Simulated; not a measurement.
# BNH (quartet): PBE, r2SCAN, PBE0, B3LYP, wB97M-V, B2PLYP over vertical spin and charge gaps, cc-pVTZ

How well do these functionals follow the top wave-function level for BNH (quartet) over vertical spin and charge gaps?

Computed with an electronic-structure code, Gaussian basis. Level: cc-pVTZ, all electrons in the functionals, frozen cores in the correlation of double hybrids and RPA.

The runs, in order: PBE, r2SCAN, PBE0, B3LYP, wB97M-V, B2PLYP, at charge 0, quartet; charge 0, doublet; charge 0, sextet; charge 1, triplet; charge 1, quintet.

5 further runs of the same task are left out: 5 set aside as unsound or not needed.

### 1 The geometry

The geometry is a PBE0/def2-TZVP stationary point (not a proven minimum).

3 atoms, charge 0, spin multiplicity 4.

Atoms are counted from 1 here; the program's logs count them from 0.

Bond lengths: B1–N2 1.503 Å, B1–H3 1.206 Å. Angles: N2–B1–H3 117.0°.

As a file:

```
B     0.00000   -0.18523    0.77297
N     0.00000    0.08743   -0.70502
H     0.00000    0.77181    1.50645
```

No dispersion term is added; wB97M-V holds VV10 nonlocal correlation. B3LYP takes the VWN-RPA correlation.

The geometry shown and the zero of energy belong to the point charge 0, quartet. The yardstick, UCCSDT(Q), and other wave-function levels (R restricted, U unrestricted, valence and pair active spaces) come from earlier runs.

### 2 PBE, charge 0, quartet

File in.yaml:

```yaml
crystal:
  periodic: [false, false, false]
  atoms:
    - {symbol: B, position_ang: [0.000000, -0.185227, 0.772970]}
    - {symbol: N, position_ang: [0.000000, 0.087426, -0.705019]}
    - {symbol: H, position_ang: [0.000000, 0.771807, 1.506451]}
basis:
  gaussian: {orbitals: cc-pVTZ}
magnetization: {spin_polarized: true, initial_magnetization: 3}
hamiltonian: {xc: {name: PBE}}
output: {orbitals: {seedname: orbitals}}
```

Started as:

```bash
> dft run in.yaml --threads 1 --pin off --events-out ev --progress --plain --max-ram 2816MiB --backend cpu
```

Output, shortened:

```text
Functional definition: PBE
  name "PBE"
  cite "Perdew, Burke & Ernzerhof, Phys. Rev. Lett. 77, 3865 (1996) doi:10.1103/PhysRevLett.77.3865"
  parent pbe
[...]
447 factors; their error is unknown
[...]
mean field -2173.87626806 eV, -79.8884793450 hartree, gradient 2.8e-5 eV, S^2 3.753827; 4 other end points of the search recorded, 0 dependent functions left out
reference -2173.87629776 eV, -79.8884804366 hartree; 8, 5 occupied and 66, 69 virtual orbitals, 447 factors
Total energy: -2173.87629776 eV, -79.8884804366 hartree
```

Run time: 1.7 s. Hardware: 1 thread of AMD EPYC 7R13, shared host.

From the report: ⟨S²⟩ of the determinant 3.754 (pure quartet: 3.75).

### 3 PBE, charge 0, doublet

Changes to in.yaml since step 2:

```diff
@@ -8,3 +8,3 @@
   gaussian: {orbitals: cc-pVTZ}
-magnetization: {spin_polarized: true, initial_magnetization: 3}
+magnetization: {spin_polarized: true, initial_magnetization: 1}
 hamiltonian: {xc: {name: PBE}}
```

Same command.

Output, shortened:

```text
Functional definition: PBE
  name "PBE"
  cite "Perdew, Burke & Ernzerhof, Phys. Rev. Lett. 77, 3865 (1996) doi:10.1103/PhysRevLett.77.3865"
  parent pbe
[...]
447 factors; their error is unknown
[...]
mean field -2175.61953813 eV, -79.9525433384 hartree, gradient 3.0e-6 eV, S^2 0.759285; 5 other end points of the search recorded, 0 dependent functions left out
reference -2175.61956656 eV, -79.9525443830 hartree; 7, 6 occupied and 67, 68 virtual orbitals, 447 factors
Total energy: -2175.61956656 eV, -79.9525443830 hartree
```

Run time: 5.5 s. Hardware: 1 thread of AMD EPYC 7R13, shared host.

From the report: ⟨S²⟩ of the determinant 0.759 (pure doublet: 0.75).

From charge 0, quartet: -168.2 kJ/mol.

### 4 PBE, charge 0, sextet

Changes to in.yaml since step 3:

```diff
@@ -8,3 +8,3 @@
   gaussian: {orbitals: cc-pVTZ}
-magnetization: {spin_polarized: true, initial_magnetization: 1}
+magnetization: {spin_polarized: true, initial_magnetization: 5}
 hamiltonian: {xc: {name: PBE}}
```

Same command.

Output, shortened:

```text
Functional definition: PBE
  name "PBE"
  cite "Perdew, Burke & Ernzerhof, Phys. Rev. Lett. 77, 3865 (1996) doi:10.1103/PhysRevLett.77.3865"
  parent pbe
[...]
447 factors; their error is unknown
[...]
mean field -2168.59661400 eV, -79.6944556369 hartree, gradient 3.1e-5 eV, S^2 8.753276; 0 other end points of the search recorded, 0 dependent functions left out
reference -2168.59664577 eV, -79.6944568045 hartree; 9, 4 occupied and 65, 70 virtual orbitals, 447 factors
Total energy: -2168.59664577 eV, -79.6944568045 hartree
```

It took 0.81 s on 1 thread of AMD EPYC 7R13, shared host.

From the report: ⟨S²⟩ of the determinant 8.753 (pure sextet: 8.75).

From charge 0, quartet: +509.4 kJ/mol.

### 5 PBE, charge 1, triplet

Changes to in.yaml since step 4:

```diff
@@ -8,3 +8,4 @@
   gaussian: {orbitals: cc-pVTZ}
-magnetization: {spin_polarized: true, initial_magnetization: 5}
+total_charge: 1
+magnetization: {spin_polarized: true, initial_magnetization: 2}
 hamiltonian: {xc: {name: PBE}}
```

Launched as before.

Output, shortened:

```text
Functional definition: PBE
  name "PBE"
  cite "Perdew, Burke & Ernzerhof, Phys. Rev. Lett. 77, 3865 (1996) doi:10.1103/PhysRevLett.77.3865"
  parent pbe
[...]
447 factors; their error is unknown
[...]
mean field -2165.02308188 eV, -79.5631307539 hartree, gradient 3.4e-5 eV, S^2 2.009818; 0 other end points of the search recorded, 0 dependent functions left out
reference -2165.02310917 eV, -79.5631317568 hartree; 7, 5 occupied and 67, 69 virtual orbitals, 447 factors
Total energy: -2165.02310917 eV, -79.5631317568 hartree
```

It took 0.88 s on 1 thread of AMD EPYC 7R13, shared host.

From the report: ⟨S²⟩ of the determinant 2.010 (pure triplet: 2.00).

From charge 0, quartet: +854.2 kJ/mol.

### 6 PBE, charge 1, quintet

Changes to in.yaml since step 5:

```diff
@@ -9,3 +9,3 @@
 total_charge: 1
-magnetization: {spin_polarized: true, initial_magnetization: 2}
+magnetization: {spin_polarized: true, initial_magnetization: 4}
 hamiltonian: {xc: {name: PBE}}
```

The command is unchanged.

Output, shortened:

```text
Functional definition: PBE
  name "PBE"
  cite "Perdew, Burke & Ernzerhof, Phys. Rev. Lett. 77, 3865 (1996) doi:10.1103/PhysRevLett.77.3865"
  parent pbe
[...]
447 factors; their error is unknown
[...]
mean field -2161.53454740 eV, -79.4349294760 hartree, gradient 7.5e-6 eV, S^2 6.003277; 0 other end points of the search recorded, 0 dependent functions left out
reference -2161.53457733 eV, -79.4349305761 hartree; 8, 4 occupied and 66, 70 virtual orbitals, 447 factors
Total energy: -2161.53457733 eV, -79.4349305761 hartree
```

Run time: 0.94 s. Hardware: 1 thread of AMD EPYC 7R13, shared host.

From the report: ⟨S²⟩ of the determinant 6.003 (pure quintet: 6.00).

From charge 0, quartet: +1190.8 kJ/mol.

### 7 r2SCAN, charge 0, quartet

Changes to in.yaml since step 6:

```diff
@@ -8,5 +8,3 @@
   gaussian: {orbitals: cc-pVTZ}
-total_charge: 1
-magnetization: {spin_polarized: true, initial_magnetization: 4}
-hamiltonian: {xc: {name: PBE}}
-output: {orbitals: {seedname: orbitals}}
+magnetization: {spin_polarized: true, initial_magnetization: 3}
+hamiltonian: {xc: {name: r2SCAN}}
```

The command is unchanged.

Output, shortened:

```text
Functional definition: r2SCAN
  name "r2SCAN"
  cite "Furness, Kaplan, Ning, Perdew & Sun, J. Phys. Chem. Lett. 11, 8208 (2020) doi:10.1021/acs.jpclett.0c02405"
  cite "Furness, Kaplan, Ning, Perdew & Sun, J. Phys. Chem. Lett. 11, 9248 (2020) doi:10.1021/acs.jpclett.0c03077"
  parent r2scan
[...]
447 factors; their error is unknown
[...]
mean field -2175.74882309 eV, -79.9572944732 hartree, gradient 4.5e-5 eV, S^2 3.757179; 1 other end points of the search recorded, 0 dependent functions left out
reference -2175.74883312 eV, -79.9572948417 hartree; 8, 5 occupied and 66, 69 virtual orbitals, 447 factors
Total energy: -2175.74883312 eV, -79.9572948417 hartree
```

Wall time 1.8 s (1 thread of AMD EPYC 7R13, shared host).

From the report: ⟨S²⟩ of the determinant 3.757 (pure quartet: 3.75).

### 8 r2SCAN, charge 0, doublet

Changes to in.yaml since step 7:

```diff
@@ -8,3 +8,4 @@
   gaussian: {orbitals: cc-pVTZ}
-magnetization: {spin_polarized: true, initial_magnetization: 3}
+magnetization: {spin_polarized: true, initial_magnetization: 1}
 hamiltonian: {xc: {name: r2SCAN}}
+output: {forces: true}
```

The command is unchanged.

Output:

```text
Functional definition: r2SCAN
  name "r2SCAN"
  cite "Furness, Kaplan, Ning, Perdew & Sun, J. Phys. Chem. Lett. 11, 8208 (2020) doi:10.1021/acs.jpclett.0c02405"
  cite "Furness, Kaplan, Ning, Perdew & Sun, J. Phys. Chem. Lett. 11, 9248 (2020) doi:10.1021/acs.jpclett.0c03077"
  parent r2scan
  parameter k0 = 0.174
  parameter k1 = 0.065
  parameter a1 = 4.9479
  exchange = r2scan_x(k0 = k0, k1 = k1, a1 = a1)
  correlation = r2scan_c
447 factors; their error is unknown
mean field evaluation 1: about -2172.5702 eV, gradient 3.0e1 eV
mean field evaluation 2: about -2113.8999 eV, gradient 8.9e1 eV
mean field evaluation 4: about -2177.0039 eV, gradient 4.2e0 eV
mean field evaluation 8: about -2177.1150 eV, gradient 1.2e-1 eV
mean field evaluation 16: about -2177.1077 eV, gradient 5.5e-3 eV
mean field evaluation 32: about -2176.6067 eV, gradient 8.8e0 eV
mean field evaluation 64: about -2177.0308 eV, gradient 3.2e-1 eV
mean field -2177.16426806 eV, -80.0093111161 hartree, gradient 2.3e-6 eV, S^2 1.062855; 5 other end points of the search recorded, 0 dependent functions left out
the calculation of the forces begins
reference -2177.16427777 eV, -80.0093114731 hartree; 7, 6 occupied and 67, 68 virtual orbitals, 447 factors
Total energy: -2177.16427777 eV, -80.0093114731 hartree
Atom 0 at     0.000000    -0.185227     0.772970 Å, force    -0.000000     2.658286    -5.155883 eV/Å
Atom 1 at     0.000000     0.087426    -0.705019 Å, force    -0.000000    -1.721301     4.496842 eV/Å
Atom 2 at     0.000000     0.771807     1.506451 Å, force     0.000000    -0.936985     0.659042 eV/Å
Dipole moment:     0.000000     0.013801     0.415177 e Å
```

Run time: 6 s. Hardware: 1 thread of AMD EPYC 7R13, shared host.

From the report: ⟨S²⟩ of the determinant 1.063 (pure doublet: 0.75).

From charge 0, quartet: -136.6 kJ/mol.

### 9 r2SCAN, charge 0, sextet

Changes to in.yaml since step 8:

```diff
@@ -8,3 +8,3 @@
   gaussian: {orbitals: cc-pVTZ}
-magnetization: {spin_polarized: true, initial_magnetization: 1}
+magnetization: {spin_polarized: true, initial_magnetization: 5}
 hamiltonian: {xc: {name: r2SCAN}}
```

Launched as before.

Output:

```text
Functional definition: r2SCAN
  name "r2SCAN"
  cite "Furness, Kaplan, Ning, Perdew & Sun, J. Phys. Chem. Lett. 11, 8208 (2020) doi:10.1021/acs.jpclett.0c02405"
  cite "Furness, Kaplan, Ning, Perdew & Sun, J. Phys. Chem. Lett. 11, 9248 (2020) doi:10.1021/acs.jpclett.0c03077"
  parent r2scan
  parameter k0 = 0.174
  parameter k1 = 0.065
  parameter a1 = 4.9479
  exchange = r2scan_x(k0 = k0, k1 = k1, a1 = a1)
  correlation = r2scan_c
447 factors; their error is unknown
mean field evaluation 1: about -2169.1984 eV, gradient 1.4e1 eV
mean field evaluation 2: about -2165.7236 eV, gradient 2.6e1 eV
mean field evaluation 4: about -2170.6896 eV, gradient 1.2e0 eV
mean field evaluation 8: about -2170.6973 eV, gradient 9.1e-2 eV
mean field evaluation 16: about -2170.6883 eV, gradient 6.3e-5 eV
mean field -2170.68830788 eV, -79.7713239693 hartree, gradient 6.3e-5 eV, S^2 8.757220; 0 other end points of the search recorded, 0 dependent functions left out
the calculation of the forces begins
reference -2170.68831841 eV, -79.7713243563 hartree; 9, 4 occupied and 65, 70 virtual orbitals, 447 factors
Total energy: -2170.68831841 eV, -79.7713243563 hartree
Atom 0 at     0.000000    -0.185227     0.772970 Å, force    -0.000000    -3.011274     5.503973 eV/Å
Atom 1 at     0.000000     0.087426    -0.705019 Å, force     0.000000     1.778313    -5.177694 eV/Å
Atom 2 at     0.000000     0.771807     1.506451 Å, force     0.000000     1.232962    -0.326279 eV/Å
Dipole moment:     0.000000     0.248332    -0.403821 e Å
```

Wall time 1.8 s (1 thread of AMD EPYC 7R13, shared host).

From the report: ⟨S²⟩ of the determinant 8.757 (pure sextet: 8.75).

From charge 0, quartet: +488.3 kJ/mol.

### 10 r2SCAN, charge 1, triplet

Changes to in.yaml since step 9:

```diff
@@ -8,4 +8,4 @@
   gaussian: {orbitals: cc-pVTZ}
-magnetization: {spin_polarized: true, initial_magnetization: 5}
+total_charge: 1
+magnetization: {spin_polarized: true, initial_magnetization: 2}
 hamiltonian: {xc: {name: r2SCAN}}
-output: {forces: true}
```

Launched as before.

Output, shortened:

```text
Functional definition: r2SCAN
  name "r2SCAN"
  cite "Furness, Kaplan, Ning, Perdew & Sun, J. Phys. Chem. Lett. 11, 8208 (2020) doi:10.1021/acs.jpclett.0c02405"
  cite "Furness, Kaplan, Ning, Perdew & Sun, J. Phys. Chem. Lett. 11, 9248 (2020) doi:10.1021/acs.jpclett.0c03077"
  parent r2scan
[...]
447 factors; their error is unknown
[...]
mean field -2166.67133742 eV, -79.6237030277 hartree, gradient 2.6e-5 eV, S^2 2.019650; 0 other end points of the search recorded, 0 dependent functions left out
reference -2166.67134664 eV, -79.6237033665 hartree; 7, 5 occupied and 67, 69 virtual orbitals, 447 factors
Total energy: -2166.67134664 eV, -79.6237033665 hartree
```

It took 1.7 s on 1 thread of AMD EPYC 7R13, shared host.

From the report: ⟨S²⟩ of the determinant 2.020 (pure triplet: 2.00).

From charge 0, quartet: +875.8 kJ/mol.

### 11 r2SCAN, charge 1, quintet

Changes to in.yaml since step 10:

```diff
@@ -9,3 +9,3 @@
 total_charge: 1
-magnetization: {spin_polarized: true, initial_magnetization: 2}
+magnetization: {spin_polarized: true, initial_magnetization: 4}
 hamiltonian: {xc: {name: r2SCAN}}
```

Launched as before.

Output, shortened:

```text
Functional definition: r2SCAN
  name "r2SCAN"
  cite "Furness, Kaplan, Ning, Perdew & Sun, J. Phys. Chem. Lett. 11, 8208 (2020) doi:10.1021/acs.jpclett.0c02405"
  cite "Furness, Kaplan, Ning, Perdew & Sun, J. Phys. Chem. Lett. 11, 9248 (2020) doi:10.1021/acs.jpclett.0c03077"
  parent r2scan
[...]
447 factors; their error is unknown
[...]
mean field -2163.61417808 eV, -79.5113544939 hartree, gradient 5.5e-5 eV, S^2 6.006945; 0 other end points of the search recorded, 0 dependent functions left out
reference -2163.61418827 eV, -79.5113548687 hartree; 8, 4 occupied and 66, 70 virtual orbitals, 447 factors
Total energy: -2163.61418827 eV, -79.5113548687 hartree
```

Wall time 1.5 s (1 thread of AMD EPYC 7R13, shared host).

From the report: ⟨S²⟩ of the determinant 6.007 (pure quintet: 6.00).

From charge 0, quartet: +1170.8 kJ/mol.

### 12 PBE0, charge 0, quartet

Changes to in.yaml since step 11:

```diff
@@ -8,4 +8,4 @@
   gaussian: {orbitals: cc-pVTZ}
-total_charge: 1
-magnetization: {spin_polarized: true, initial_magnetization: 4}
-hamiltonian: {xc: {name: r2SCAN}}
+magnetization: {spin_polarized: true, initial_magnetization: 3}
+hamiltonian: {xc: {name: PBE0}}
+output: {orbitals: {seedname: orbitals}}
```

The command is unchanged.

Output, shortened:

```text
Functional definition: PBE0
  name "PBE0"
  cite "Adamo & Barone, J. Chem. Phys. 110, 6158 (1999) doi:10.1063/1.478522"
  cite "Perdew, Burke & Ernzerhof, Phys. Rev. Lett. 77, 3865 (1996) doi:10.1103/PhysRevLett.77.3865"
  parent pbe
[...]
450 factors; their error is unknown
[...]
mean field -2174.23967483 eV, -79.9018342973 hartree, gradient 1.1e-5 eV, S^2 3.754825; 1 other end points of the search recorded, 0 dependent functions left out
reference -2174.23969704 eV, -79.9018351135 hartree; 8, 5 occupied and 66, 69 virtual orbitals, 450 factors
Total energy: -2174.23969704 eV, -79.9018351135 hartree
```

Run time: 0.94 s. Hardware: 1 thread of AMD EPYC 7R13, shared host.

From the report: ⟨S²⟩ of the determinant 3.755 (pure quartet: 3.75).

### 13 PBE0, charge 0, doublet

Changes to in.yaml since step 12:

```diff
@@ -8,4 +8,4 @@
   gaussian: {orbitals: cc-pVTZ}
-magnetization: {spin_polarized: true, initial_magnetization: 3}
+magnetization: {spin_polarized: true, initial_magnetization: 1}
 hamiltonian: {xc: {name: PBE0}}
-output: {orbitals: {seedname: orbitals}}
+output: {forces: true, orbitals: {seedname: orbitals}}
```

The command is unchanged.

Output, shortened:

```text
Functional definition: PBE0
  name "PBE0"
  cite "Adamo & Barone, J. Chem. Phys. 110, 6158 (1999) doi:10.1063/1.478522"
  cite "Perdew, Burke & Ernzerhof, Phys. Rev. Lett. 77, 3865 (1996) doi:10.1103/PhysRevLett.77.3865"
  parent pbe
[...]
450 factors; their error is unknown
[...]
mean field -2175.58273636 eV, -79.9511908982 hartree, gradient 2.7e-6 eV, S^2 1.076468; 8 other end points of the search recorded, 0 dependent functions left out
[...]
reference -2175.58275799 eV, -79.9511916930 hartree; 7, 6 occupied and 67, 68 virtual orbitals, 450 factors
Total energy: -2175.58275799 eV, -79.9511916930 hartree
Atom 0 at     0.000000    -0.185227     0.772970 Å, force     0.000000     2.652127    -5.330682 eV/Å
Atom 1 at     0.000000     0.087426    -0.705019 Å, force    -0.000000    -1.740827     4.671583 eV/Å
Atom 2 at     0.000000     0.771807     1.506451 Å, force    -0.000000    -0.911300     0.659099 eV/Å
Dipole moment:     0.000000     0.021725     0.413438 e Å
```

It took 3.1 s on 1 thread of AMD EPYC 7R13, shared host.

From the report: ⟨S²⟩ of the determinant 1.076 (pure doublet: 0.75).

From charge 0, quartet: -129.6 kJ/mol.

### 14 PBE0, charge 0, sextet

Changes to in.yaml since step 13:

```diff
@@ -8,3 +8,3 @@
   gaussian: {orbitals: cc-pVTZ}
-magnetization: {spin_polarized: true, initial_magnetization: 1}
+magnetization: {spin_polarized: true, initial_magnetization: 5}
 hamiltonian: {xc: {name: PBE0}}
```

Same command.

Output, shortened:

```text
Functional definition: PBE0
  name "PBE0"
  cite "Adamo & Barone, J. Chem. Phys. 110, 6158 (1999) doi:10.1063/1.478522"
  cite "Perdew, Burke & Ernzerhof, Phys. Rev. Lett. 77, 3865 (1996) doi:10.1103/PhysRevLett.77.3865"
  parent pbe
[...]
450 factors; their error is unknown
[...]
mean field -2168.92534158 eV, -79.7065361526 hartree, gradient 6.2e-5 eV, S^2 8.754808; 0 other end points of the search recorded, 0 dependent functions left out
[...]
reference -2168.92536553 eV, -79.7065370327 hartree; 9, 4 occupied and 65, 70 virtual orbitals, 450 factors
Total energy: -2168.92536553 eV, -79.7065370327 hartree
Atom 0 at     0.000000    -0.185227     0.772970 Å, force    -0.000000    -2.910363     5.474117 eV/Å
Atom 1 at     0.000000     0.087426    -0.705019 Å, force     0.000000     1.751920    -5.113069 eV/Å
Atom 2 at     0.000000     0.771807     1.506451 Å, force     0.000000     1.158443    -0.361047 eV/Å
Dipole moment:     0.000000     0.251923    -0.413085 e Å
```

Wall time 0.97 s (1 thread of AMD EPYC 7R13, shared host).

From the report: ⟨S²⟩ of the determinant 8.755 (pure sextet: 8.75).

From charge 0, quartet: +512.8 kJ/mol.

(Part 1 of 3 ends here.)
